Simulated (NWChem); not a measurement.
**C2H7N (dimethylamine) at HF/6-31G(d) (spherical functions)**

Aim: the polarisability of C2H7N (dimethylamine). 

The calculation is run with NWChem 7.3.0.

2 further runs of the same task are left out: 2 set aside as unsound or not needed.

**Measured values to compare with.**

From NIST CCCBDB, for the gas: mean polarisability 36.76 bohr³.

The runs below are set against these values where they give the same quantity.

## Step 1: The molecule

The species is C2H7N (10 atoms), meant as a singlet with charge 0. As SMILES, `CNC`. The coordinates come from a PBE0-D4/def2-TZVP relaxation.

Bond lengths: C1–N2 1.445 Å, N2–C3 1.445 Å, C1–H4 1.092 Å, C1–H5 1.094 Å, C1–H6 1.104 Å, N2–H7 1.011 Å, C3–H8 1.094 Å, C3–H9 1.092 Å, C3–H10 1.104 Å. Some angles: C1–N2–C3 112.8°, C1–N2–H7 109.8°, C3–N2–H7 109.8°, N2–C1–H4 110.0°, N2–C1–H5 109.4°, N2–C1–H6 114.0°, N2–C3–H8 109.4°, N2–C3–H9 110.0°, N2–C3–H10 114.0°, H4–C1–H5 107.5°.

## Step 2: The polarisability at HF/6-31G(d) (spherical functions)

The input, mol.nw:

```
start mol
memory stack 880 mb heap 220 mb global 1100 mb

geometry units angstrom noautosym nocenter noautoz
 C       -0.856700       0.407300      -0.748800
 N       -0.459900      -0.174400       0.512500
 C        0.945800      -0.503900       0.558500
 H       -1.910600       0.690500      -0.714000
 H       -0.740700      -0.334800      -1.544500
 H       -0.268400       1.295100      -1.038900
 H       -0.689100       0.456900       1.268600
 H        1.158300      -1.294800      -0.167100
 H        1.207400      -0.885700       1.547500
 H        1.613700       0.343700       0.326200
end

basis spherical bse
 C library 6-31G*
 N library 6-31G*
 H library 6-31G*
end

scf
 thresh 1e-06
 maxiter 80
 print low
end

property
 response 1 0
end

task scf property
```

Command:

```bash
$ nwchem mol.nw > mol.out
```

Log:

```text
Northwest Computational Chemistry Package (NWChem) 7.3.0
             --------------------------------------------------------

           Job information
           ---------------

    nwchem branch   = 7.3.0
    use scalapack   = T
    input           = mol.nw
    prefix          = mol.
    data base       = ./mol.db
    status          = startup
    nproc           =        1

           Memory information
           ------------------

    heap     =     28835840 doubles =      220.0 Mbytes
    stack    =    115343357 doubles =      880.0 Mbytes
    global   =    144179200 doubles =     1100.0 Mbytes (distinct from heap & stack)
    total    =    288358397 doubles =     2200.0 Mbytes
    verify   = yes
    hardfail = no

           Directory information
           ---------------------

  0 permanent = .
  0 scratch   = .

                                NWChem Input Module
                                -------------------

 Scaling coordinates for geometry "geometry" by  1.889725989
 (inverse scale =  0.529177249)

                             Geometry "geometry" -> ""
                             -------------------------

 Output coordinates in angstroms (scale by  1.889725989 to convert to a.u.)

  No.       Tag          Charge          X              Y              Z
 ---- ---------------- ---------- -------------- -------------- --------------
    1 C                    6.0000    -0.85670000     0.40730000    -0.74880000
    2 N                    7.0000    -0.45990000    -0.17440000     0.51250000
    3 C                    6.0000     0.94580000    -0.50390000     0.55850000
    4 H                    1.0000    -1.91060000     0.69050000    -0.71400000
    5 H                    1.0000    -0.74070000    -0.33480000    -1.54450000
    6 H                    1.0000    -0.26840000     1.29510000    -1.03890000
    7 H                    1.0000    -0.68910000     0.45690000     1.26860000
    8 H                    1.0000     1.15830000    -1.29480000    -0.16710000
    9 H                    1.0000     1.20740000    -0.88570000     1.54750000
   10 H                    1.0000     1.61370000     0.34370000     0.32620000

      Atomic Mass
      -----------

      C                 12.000000
      N                 14.003070
      H                  1.007825

 Effective nuclear repulsion energy (a.u.)      84.5200652989

            Nuclear Dipole moment (a.u.)
            ----------------------------
        X                 Y               Z
 ---------------- ---------------- ----------------
    -4.3730149102    -2.8903358995     4.0128331367

            XYZ format geometry
            -------------------
    10
 geometry
 C                    -0.85670000     0.40730000    -0.74880000
 N                    -0.45990000    -0.17440000     0.51250000
 C                     0.94580000    -0.50390000     0.55850000
 H                    -1.91060000     0.69050000    -0.71400000
 H                    -0.74070000    -0.33480000    -1.54450000
 H                    -0.26840000     1.29510000    -1.03890000
 H                    -0.68910000     0.45690000     1.26860000
 H                     1.15830000    -1.29480000    -0.16710000
 H                     1.20740000    -0.88570000     1.54750000
 H                     1.61370000     0.34370000     0.32620000

 ==============================================================================
                                internuclear distances
 ------------------------------------------------------------------------------
       center one      |      center two      | atomic units |  angstroms
 ------------------------------------------------------------------------------
    2 N                |   1 C                |     2.72979  |     1.44454
    3 C                |   2 N                |     2.72977  |     1.44453
    4 H                |   1 C                |     2.06328  |     1.09184
    5 H                |   1 C                |     2.06777  |     1.09422
    6 H                |   1 C                |     2.08594  |     1.10383
    7 H                |   2 N                |     1.91111  |     1.01132
    8 H                |   3 C                |     2.06765  |     1.09415
    9 H                |   3 C                |     2.06346  |     1.09194
   10 H                |   3 C                |     2.08597  |     1.10385
 ------------------------------------------------------------------------------
                         number of included internuclear distances:          9
 ==============================================================================

 ==============================================================================
                                 internuclear angles
 ------------------------------------------------------------------------------
        center 1       |       center 2       |       center 3       |  degrees
 ------------------------------------------------------------------------------
    2 N                |   1 C                |   4 H                |   109.98
    2 N                |   1 C                |   5 H                |   109.43
    2 N                |   1 C                |   6 H                |   114.01
    4 H                |   1 C                |   5 H                |   107.54
    4 H                |   1 C                |   6 H                |   108.31
    5 H                |   1 C                |   6 H                |   107.33
    1 C                |   2 N                |   3 C                |   112.77
    1 C                |   2 N                |   7 H                |   109.83
    3 C                |   2 N                |   7 H                |   109.82
    2 N                |   3 C                |   8 H                |   109.44
    2 N                |   3 C                |   9 H                |   109.98
    2 N                |   3 C                |  10 H                |   114.01
    8 H                |   3 C                |   9 H                |   107.54
    8 H                |   3 C                |  10 H                |   107.34
    9 H                |   3 C                |  10 H                |   108.31
 ------------------------------------------------------------------------------
                            number of included internuclear angles:         15
 ==============================================================================

                      Basis "ao basis" -> "" (spherical)
                      -----
  [basis functions not shown]

 Summary of "ao basis" -> "" (spherical)
 ------------------------------------------------------------------------------
       Tag                 Description            Shells   Functions and Types
 ---------------- ------------------------------  ------  ---------------------
 C                           6-31G*                  6       14   3s2p1d
 N                           6-31G*                  6       14   3s2p1d
 H                           6-31G*                  2        2   2s

                              NWChem Property Module
                              ----------------------

                                 NWChem SCF Module
                                 -----------------

  ao basis        = "ao basis"
  functions       =    56
  atoms           =    10
  closed shells   =    13
  open shells     =     0
  charge          =   0.00
  wavefunction    = RHF
  input vectors   = atomic
  output vectors  = ./mol.movecs
  use symmetry    = F
  symmetry adapt  = F

 Forming initial guess at       0.1s

 Starting SCF solution at       0.4s

       Final RHF  results
       ------------------

         Total SCF energy =   -134.237582315906
      One-electron energy =   -347.949875809234
      Two-electron energy =    129.192228194404
 Nuclear repulsion energy =     84.520065298924

        Time for solution =      5.3s

 *** CALLING NEW AORESP DRIVER FOR CLOSED AND OPEN SHELLS ***
 Entering AOResponse driver routine

          ****************
          *** RESPONSE ***
          ****************

          -----------------------------------------------
          Solving response equations for perturbing field
          -----------------------------------------------

 number of frequencies:     1
 frequency in a.u.:  0.0000000E+00
 Perturbing field: electric
 Using El. Dipole Length Gauge

 Setting up CPKS with frequency omega =      0.00000000 a.u.

 STATIC response

                                NWChem CPHF Module
                                ------------------

  scftype          =     RHF
  nclosed          =       13
  nopen            =        0
  variables        =      559
  # of vectors     =        3
  tolerance        = 0.10D-03
  level shift      = 0.00D+00
  max iterations   =       50
  max subspace     =       30

 SCF residual:    2.3187277862755169E-008

Iterative solution of linear equations
  No. of variables      559
  No. of equations        3
  Maximum subspace       30
        Iterations       50
       Convergence  1.0D-04
        Start time      5.9

   iter   nsub   residual    time
   ----  ------  --------  ---------
     1      3    8.45D-01       6.5
     2      6    2.92D-01       7.0
     3      9    7.39D-02       7.5
     4     12    1.22D-02       8.0
     5     15    3.06D-03       8.6
     6     18    6.19D-04       9.1
     7     21    9.50D-05       9.7

 Electric Dipole Response Matrix (nonzero elements):

              1        2        3
    1   29.5165  -2.0323   1.4997
    2   -2.0323  26.9248  -0.4789
    3    1.4997  -0.4789  29.2323

 ------------------------------------------
 average:        28.55787 + I       0.00000

 DFT Linear Response polarizability / au
 Frequency  =       0.0000000 / au
 Wavelength = -999999.0000000 / nm
              X              Y              Z
 -----------------------------------------------
 X      29.5165410     -2.0323251      1.4997242
 Y      -2.0323315     26.9248021     -0.4788753
 Z       1.4997198     -0.4788841     29.2322658
 -----------------------------------------------
 Eigenvalues =      31.6323565     25.7797100     28.2615423
 Isotropic   =      28.5578696
 Anisotropic =       5.0879932
 -----------------------------------------------

 Magnetic Dipole Response Matrix (nonzero elements):
 Optical rotation tensor Beta

 *** static G'=0. Use GPRIME input with finite omega
 *** or better ORBETA without GPRIME for small or zero freq.

 zero matrix

 ------------------------------------------
 average:         0.00000 + I       0.00000

 Exiting AOResponse driver routine

 Task  times  cpu:        9.6s     wall:        9.6s
 Total times  cpu:        9.7s     wall:        9.7s
```

Wall time 11 s (1 thread of AMD EPYC 7R43 (Zen 3), shared host); peak memory 0.098 GiB.

## Step 3: Results

At HF/6-31G* (spherical functions):

| quantity | value |
| --- | --- |
| total energy | -134.23758 Eh |
| mean static polarisability | 28.6 bohr³ |

What this shows: The measured mean polarisability is 36.8 bohr³ (NIST CCCBDB); the computed value is 8.2 bohr³ (22 %) too low.
